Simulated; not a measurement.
We consider bcc V, described by PBEsol-D3(BJ) (plane waves, PAW).

Numerical settings: plane-wave cutoff 520 eV, 26×26×26 k mesh, Fermi–Dirac smearing 0.05 eV, no spin polarisation, scalar-relativistic PAW data made under PBE.

Energies at three volumes about the minimum:

| V (Å³/atom) | E − E_lowest (meV/atom) |
|---|---|
| 12.149 | 3.36 |
| 12.397 | 0.00 |
| 12.645 | 3.19 |

Question: Fit a parabola by hand: where is the minimum, what lattice constant follows, and what is the bulk modulus?

Answer: Slopes: (0.00 − 3.36)/(12.397 − 12.149) = -13.548 and (3.19 − 0.00)/(12.645 − 12.397) = 12.863 meV/Å³. Curvature E″ = 2 × (12.863 − (-13.548))/(12.645 − 12.149) = 106.496 meV/Å⁶. From the middle of the first interval, the slope vanishes at V0 = 12.2730 − (-13.548)/106.496 = 12.400 Å³/atom. B = V0 E″ = 12.400 × 106.496 meV/Å³ × 0.1602 GPa per meV/Å³ = 212 GPa. With 2 atoms in the cube, a = (2 × 12.400)^(1/3) = 2.916 Å. The full Birch–Murnaghan fit to all volumes gives V0 = 12.397 Å³/atom and B0 = 211 GPa.

Measured, for comparison: bulk modulus 161 GPa (corrected for temperature and zero-point phonon effects, our sources range from 159 to 166; as tabulated in Levämäki et al. (2014), arXiv:1402.3671); lattice constant a 3.021 Å (static lattice: zero-point anharmonic expansion removed; as tabulated in Mejia-Rodriguez and Trickey (2018), arXiv:1807.09216). Computed (rounded) less measured: bulk modulus +31 % (+27 % to +33 % over the range).
